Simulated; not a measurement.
In r²SCAN+D4 (plane waves, PAW), Ca in the fcc (Cu type) structure (Fm-3m) relaxes to a = 5.546 Å. Ca has 12 nearest neighbours from 3.92 Å (cuboctahedral).

Electronic character: metallic (no gap).

Measured, for comparison: a (Å) 5.553 [static lattice; 0 K; as given in Gábor I. Csonka, John P. Perdew, Adrienn Ruzsinszky et al., Physical Review B (2009), arXiv:0903.4037] against 5.546. The calculation is for a static lattice.

Symmetry was held in the r²SCAN+D4 relaxation. The pairwise dispersion correction was not fitted to metals.

Potentials: the earlier of the program's two PAW sets. The files were generated under PBE; for other functionals the program regenerates the frozen cores, and for LDA and PBEsol the local potential too.
